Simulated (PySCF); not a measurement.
# M06-L/aug-cc-pVDZ run of CH2F2 (difluoromethane)

Aim: the energy change on altering one bond length of CH2F2 (difluoromethane) at M06-L/aug-cc-pVDZ, from 2 runs. 

The calculation is run with PySCF 2.14.0.

4 further runs of the same task are left out: 4 set aside as unsound or not needed. Runs told in other sessions of the task aren't counted.

**Experimental background.**

From NIST CCCBDB, for the gas: dipole moment 1.97 D.

How close the calculation comes is told below.

### 1 The molecule

The species is CH2F2 (5 atoms), meant as a singlet with charge 0. SMILES: `FCF`. The coordinates come from a PBE0-D4/def2-TZVP relaxation.

Bond lengths: F1–C2 1.351 Å, C2–F3 1.351 Å, C2–H4 1.093 Å, C2–H5 1.094 Å. Angles: F1–C2–F3 108.6°, F1–C2–H4 108.8°, F1–C2–H5 108.8°, F3–C2–H4 108.8°, F3–C2–H5 108.8°, H4–C2–H5 113.0°.

### 2 A single-point energy at M06-L/aug-cc-pVDZ

The input, job.py:

```python
from pyscf import gto, dft

molecule = gto.Mole()
molecule.atom = '''
F     -2.028243     0.361316     1.319596
C      0.019086    -0.031936    -0.155524
F      2.060746    -0.338639     1.347753
H     -0.269664    -1.762926    -1.246274
H      0.312372     1.633101    -1.343784
'''
molecule.unit = 'bohr'
molecule.basis = 'aug-cc-pvdz'
molecule.verbose = 3
molecule.max_memory = 1860
molecule.spin = 0
molecule.charge = 0
molecule.build()

calc0 = dft.RKS(molecule, xc='m06-l')
calc0.conv_tol = 1e-10
calc0.grids.level = 5
calc0.kernel()
if not calc0.converged:
    calc0 = calc0.newton().run(calc0.mo_coeff, calc0.mo_occ)

etot = calc0.e_tot
print('Final energy', etot)
```

On the command line:

```
OMP_NUM_THREADS=1 python job.py
```

Log:

```text
converged SCF energy = -238.981819196142
Final energy -238.98181919614206
```

Wall time 6.9 s (1 thread of AMD EPYC 9R45 (Zen 5), shared host); peak memory 0.47 GiB.

### 3 The distorted shape

The input, start.xyz:

```xyz
5
CH2F2
F     -1.259544    -0.866143     1.452876
C     -0.176144    -1.074243     0.672276
F      0.904256    -1.236543     1.467776
H     -0.328944    -1.990243     0.095076
H      0.165300     0.864200    -0.711100
```

The input, run.py:

```python
from pyscf import gto, dft

molecule = gto.Mole()
molecule.atom = 'start.xyz'
molecule.charge = 0
molecule.basis = 'aug-cc-pvdz'
molecule.verbose = 3
molecule.max_memory = 1860
molecule.build()

mf = dft.RKS(molecule)
mf.xc = 'm06-l'
mf.conv_tol = 1e-10
mf.grids.level = 5
mf.kernel()
if not mf.converged:
    mf = mf.newton().run(mf.mo_coeff, mf.mo_occ)

e_final = mf.e_tot
print('E(%s) = %.9f' % ('M06-L', e_final))
```

On the command line:

```
OMP_NUM_THREADS=1 python run.py
```

Log:

```text
converged SCF energy = -238.815640179905
E(M06-L) = -238.815640180
```

It took 9.3 s on 1 thread of AMD EPYC 9R45 (Zen 5), shared host; peak memory 0.47 GiB.

### 4 Outcome

At M06-L/aug-cc-pVDZ:

| quantity | value |
| --- | --- |
| first shape: total energy | -238.98182 Eh |
| first shape: dipole moment | 1.81 D |
| first shape: HOMO energy | -8.41 eV |
| first shape: LUMO energy | -0.16 eV |
| first shape: HOMO–LUMO gap | 8.26 eV |
| distorted shape: total energy | -238.81564 Eh |
| distorted shape: dipole moment | 1.48 D |
| distorted shape: HOMO energy | -6.79 eV |
| distorted shape: LUMO energy | -4.38 eV |
| distorted shape: HOMO–LUMO gap | 2.40 eV |
| energy change with the C2–H5 bond stretched from 1.094 to 2.406 Å | 4.522 eV |

One bond (distorted shape) is far stretched, which a spin-restricted single reference describes badly; a broken-symmetry solution may lie lower. With the C2–H5 bond stretched from 1.094 to 2.406 Å the energy rises by 4.52 eV (436 kJ/mol). The first shape isn't relaxed at this level, so the change isn't measured from a minimum. A restricted reference can't describe the breaking bond well at this length. Mulliken charges (first shape) run from -0.42 on F1 to +1.06 on C2; in a basis this large or diffuse they mean little. The measured dipole moment is 1.97 D (NIST CCCBDB); the computed value is 0.16 D (8 %) too low. Mulliken charges (distorted shape) run from -0.34 on F1 to +0.80 on C2; in a basis this large or diffuse they mean little.
